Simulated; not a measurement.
# H2O (water): levels of theory compared

Aim: a comparison of 6 runs (PBE0/3-21G, UB3LYP/3-21G, UPBE/3-21G, wB97X/3-21G, CCSD/3-21G, FCI/3-21G) of H2O (water). 

Program for the calculation: unnamed code.

67 further runs of the same task are left out: 1 that didn't finish, 66 set aside as unsound or not needed.

**Experimental background.**

The water molecule has been measured as vapour, isolated in solid neon, and enclosed singly in $\mathrm{C_{60}}$, where the cage alters its properties.

Infrared absorption of solid $\mathrm{H_2O@C_{60}}$ at 5 K puts the bending fundamental $\nu_2$ at $1569.2\ \mathrm{cm^{-1}}$ for ortho and $1571.0\ \mathrm{cm^{-1}}$ for para water, and the symmetric stretch $\nu_1$ at $3573.2$ and $3573.7\ \mathrm{cm^{-1}}$ respectively [2]. The antisymmetric stretch $\nu_3$, an average of two rovibrational lines, is $3659.6\ \mathrm{cm^{-1}}$ [2]. Combination bands lie at $5205.2$ ($\nu_2+\nu_3$), $6716.6$ ($2\nu_2+\nu_3$, 10 K) and $7065.8\ \mathrm{cm^{-1}}$ ($\nu_1+\nu_3$) [2]. The overtones $2\nu_2$, $3105.5\ \mathrm{cm^{-1}}$ at 10 K, and $2\nu_1$, $7027.0\ \mathrm{cm^{-1}}$, are estimates from para lines less their rotational energy [2]. Relative to free water, the cage lowers the bend and its overtone by 1.6% and the other frequencies by about 2.4% [2]. In solid neon at 6.5 K, a water band in the bending region appears at $1595.9\ \mathrm{cm^{-1}}$ [3]. Anharmonicity places the fundamentals of free water below its harmonic wavenumbers, by roughly $180\ \mathrm{cm^{-1}}$ for the stretches and $50\ \mathrm{cm^{-1}}$ for the bend, and the cage shift is additional.

The caged molecule also absorbs at $110\ \mathrm{cm^{-1}}$ through quantised motion of its centre of mass [2]. Fitted ground-state rotational constants, which absorb translation–rotation coupling, are $A=24.15\pm0.17$, $B=15.3\pm0.8$ and $C=8.48\pm0.07\ \mathrm{cm^{-1}}$ [2]. The dipole moment is $0.50\pm0.05$ D from infrared intensities, against $0.51\pm0.05$ D from earlier dielectric measurements [2]. Both are about a quarter of the free-molecule value, a reduction ascribed to the opposing dipole induced in the cage [2].

For $\mathrm{H_2{}^{17}O}$ vapour at 0.1–0.3 Pa, Lamb-dip spectroscopy gives $216698971.73\pm0.02$ MHz for the $1_{11}\leftarrow0_{00}$ line of the $(200)\leftarrow(000)$ overtone, with hyperfine structure removed [4]. This is a single rovibrational line, not the band origin. The $^{17}\mathrm{O}$ quadrupole coupling constants in the excited (200) state are $\chi_{aa}=-8.86\pm0.09$ and $\chi_{bb}=-1.86\pm0.14$ MHz, with $3\sigma$ uncertainties [4].

Electron impact gives an appearance energy of $12.6\pm0.5$ eV for $\mathrm{H_2O^+}$, measured on residual water from a copper carboxylate sample [5]. Emission from excited $\mathrm{H_2O^+}$ in high bending levels begins at $15.8\pm0.3$ eV, compared with an earlier $15.0\pm0.5$ eV [1]; these are not lowest ionisation energies.

Dissociation to $\mathrm{OH}(A\,^2\Sigma^+)$ has an emission threshold of $9.4\pm0.3$ eV, just above the thermochemical minimum, while an earlier measurement gave $9.0\pm0.3$ eV [1]. The two agree within their uncertainties. Balmer-$\alpha$ emission from the hydrogen fragment starts at $17.74\pm0.3$ eV, and emission from $\mathrm{OH^+}(A\,^3\Pi)$ at about $23.0\pm0.3$ eV [1]. The latter exceeds its thermochemical minimum by more than 1 eV, so it is better read as an onset of detectable emission than as a reaction energy.

Sources

[1] "Diagnostics of collisions between electrons and water molecules in near-ultraviolet and visible wavelengths" (2019, arXiv:1909.08878)
[2] "Infrared spectroscopy of endohedral water in C$_{60}$" (2021, arXiv:2102.06389)
[3] "Separate silicate and carbonaceous solids formed from mixed atomic and molecular species diffusing in neon ice" (2020, arXiv:2002.10728)
[4] "Hyperfine-Resolved Near-Infrared Spectra of H217O" (2021, doi:10.1021/acs.jpca.1c05681)
[5] "Electron interaction with copper(II) carboxylate compounds" (2018, doi:10.3762/bjnano.9.38)

The runs below aren't set against these values.

## (1) The structure to begin with

H2O has 3 atoms, charge 0, and is taken as a singlet. SMILES: `O`. The H3–O1 distance was set to 1.439 Å, away from the relaxed value. At this shape a bond of the SMILES string is far longer than usual.

Bond lengths: O1–H2 0.960 Å. A long bond or contact: O1–H3 1.439 Å.

## (2) The energy at PBE0/3-21G (run 1)

File molecule.yaml:

```yaml
crystal:
  periodic: [false, false, false]
  atoms:
    - {symbol: O, position_ang: [-0.372153, 0.674621, -0.123549]}
    - {symbol: H, position_ang: [0.397047, 1.022821, 0.332351]}
    - {symbol: H, position_ang: [-0.163800, -0.748600, -0.174700]}
basis:
  gaussian:
    orbitals: 3-21G.json
hamiltonian:
  xc: {name: PBE0}
accuracy: high
```

The basis set 3-21G is read from a file made from the Basis Set Exchange's data (not shown).

The run is started by

```
$ dft run molecule.yaml --threads 1 --pin off --max-ram 2610MiB --events-out events.jsonl --progress --plain --runs-dir runs
```

The log of the run:

```text
Warning: RAYON_NUM_THREADS=1 ignored (pool sized by the plan → 1); use --threads N
Functional definition: PBE0
  name "PBE0"
  parameter a = 0.25
  parameter kappa = 0.804
  parameter beta = 0.06672455060314922
  exchange = (1 - a)*pbe_x(kappa = kappa, mu = beta*pi^2/3) + a*exact_x
  correlation = pbe_c(beta = beta)
188 factors; integrals over basis functions are off by at most 3.5e-9 eV
mean field evaluation 1: about -2059.4975 eV, gradient 4.2e1 eV
mean field evaluation 2: about -2052.8745 eV, gradient 6.9e1 eV
mean field evaluation 4: about -2063.1169 eV, gradient 1.2e0 eV
mean field evaluation 8: about -2063.1163 eV, gradient 8.3e-4 eV
mean field evaluation 16: about -2063.1163 eV, gradient 9.8e-8 eV
mean field -2063.11632311 eV, -75.8181264437 hartree, gradient 9.8e-8 eV, S^2 0.000000; 0 other end points of the search recorded, 0 dependent functions left out
reference -2063.11632398 eV, -75.8181264758 hartree; 5, 5 occupied and 8, 8 virtual orbitals, 188 factors
Total energy: -2063.11632398 eV, -75.8181264758 hartree
```

Wall time 0.48 s (1 thread of Arm Neoverse N1, shared host).

## (3) The energy at UB3LYP/3-21G (run 2)

File job.yaml:

```yaml
crystal:
  periodic: [false, false, false]
  atoms:
    - {symbol: O, position_ang: [-0.372153, 0.674621, -0.123549]}
    - {symbol: H, position_ang: [0.397047, 1.022821, 0.332351]}
    - {symbol: H, position_ang: [-0.163800, -0.748600, -0.174700]}
basis:
  gaussian:
    orbitals: 3-21G.json
magnetization:
  spin_polarized: true
hamiltonian:
  xc: {name: B3LYP}
accuracy: high
```

The basis set 3-21G is read from a file made from the Basis Set Exchange's data (not shown).

The run is started by

```
$ dft run job.yaml --threads 1 --pin off --max-ram 2610MiB --events-out events.jsonl --progress --plain --runs-dir runs
```

The log of the run:

```text
Warning: RAYON_NUM_THREADS=1 ignored (pool sized by the plan → 1); use --threads N
Functional definition: B3LYP
  name "B3LYP"
  parameter a0 = 0.2
  parameter ax = 0.72
  parameter ac = 0.81
  exchange = (1 - a0 - ax)*slater_x + ax*b88_x + a0*exact_x
  correlation = (1 - ac)*vwn_rpa_c + ac*lyp_c
188 factors; integrals over basis functions are off by at most 3.5e-9 eV
mean field evaluation 1: about -2061.3367 eV, gradient 3.2e1 eV
mean field evaluation 2: about -2052.0606 eV, gradient 5.5e1 eV
mean field evaluation 4: about -2065.4337 eV, gradient 1.1e0 eV
mean field evaluation 8: about -2065.4373 eV, gradient 3.6e-4 eV
mean field evaluation 16: about -2065.4373 eV, gradient 6.4e-8 eV
mean field -2065.43729779 eV, -75.9034206901 hartree, gradient 6.4e-8 eV, S^2 0.000000; 0 other end points of the search recorded, 0 dependent functions left out
reference -2065.43731537 eV, -75.9034213360 hartree; 5, 5 occupied and 8, 8 virtual orbitals, 188 factors
Total energy: -2065.43731537 eV, -75.9034213360 hartree
```

It took 0.89 s on 1 thread of Arm Neoverse N1, shared host.

Runs 3 to 5 aren't shown in full; the table further down has their settings and results.

## (4) The energy at FCI/3-21G (run 6)

File run.yaml:

```yaml
crystal:
  periodic: [false, false, false]
  atoms:
    - symbol: O
      position_ang: [-0.372153, 0.674621, -0.123549]
    - symbol: H
      position_ang: [0.397047, 1.022821, 0.332351]
    - symbol: H
      position_ang: [-0.163800, -0.748600, -0.174700]
basis:
  gaussian:
    orbitals: 3-21G.json
total_charge: 0
correlation:
  method: fci
  frozen_orbitals: {H: 0, O: 1}
accuracy: high
```

The basis set 3-21G is read from a file made from the Basis Set Exchange's data (not shown).

The run is started by

```
$ dft run run.yaml --threads 1 --pin off --max-ram 2610MiB --events-out events.jsonl --progress --plain --runs-dir runs
```

The log of the run:

```text
Warning: RAYON_NUM_THREADS=1 ignored (pool sized by the plan → 1); use --threads N
Functional definition: HF
  name "HF"
  exchange = exact_x
  correlation = 0
188 factors; integrals over basis functions are off by at most 3.5e-9 eV
mean field evaluation 1: about -2051.8613 eV, gradient 3.1e1 eV
mean field evaluation 2: about -2051.8603 eV, gradient 3.1e1 eV
mean field evaluation 4: about -2054.2666 eV, gradient 3.0e0 eV
mean field evaluation 8: about -2054.2941 eV, gradient 6.1e-2 eV
mean field evaluation 16: about -2054.2941 eV, gradient 2.9e-8 eV
mean field -2054.29414733 eV, -75.4939174639 hartree, gradient 2.9e-8 eV, S^2 0.000000; 0 other end points of the search recorded, 0 dependent functions left out; unrestricted orbitals would lower it
1 core orbitals not correlated: weight in the atoms' cores, before any rotation towards them, 1.000 or more for the frozen orbitals, at most 0.000 for the correlated occupied ones
reference -2054.29414733 eV, -75.4939174639 hartree; 4, 4 occupied and 8, 8 virtual orbitals, 188 factors
state -2058.58862407 eV, -75.6517365730 hartree
Total energy: -2058.58862407 eV, -75.6517365730 hartree
```

It took 1 s on 1 thread of Arm Neoverse N1, shared host.

## (5) The series

| run | level | frozen core orbitals | energy (Eh) | wall time |
| --- | --- | --- | --- | --- |
| 1 | PBE0/3-21G | – | -75.818126 | 0.48 s |
| 2 | UB3LYP/3-21G | – | -75.903421 | 0.89 s |
| 3 | UPBE/3-21G | – | -75.820954 | 0.86 s |
| 4 | wB97X/3-21G | – | -75.878303 | 2.2 s |
| 5 | CCSD/3-21G | 1 | -75.648354 | 0.16 s |
| 6 | FCI/3-21G | 1 | -75.651737 | 1 s |

## (6) Outcome

```
                                         quantity         value
                              run 6: total energy  -75.65174 Eh
run 6: correlation energy (1 core orbital frozen)    -157.8 mEh
```

In words: Against full CI in this basis: CCSD +3.4 mEh. Totals of different functionals can't be ranked against each other. In run 5 the log says that unrestricted orbitals would lower the reference, so the values rest on an unstable closed-shell determinant (other closed-shell runs at this shape may share the fault). All runs together took 5.6 s, the longest 2.2 s.
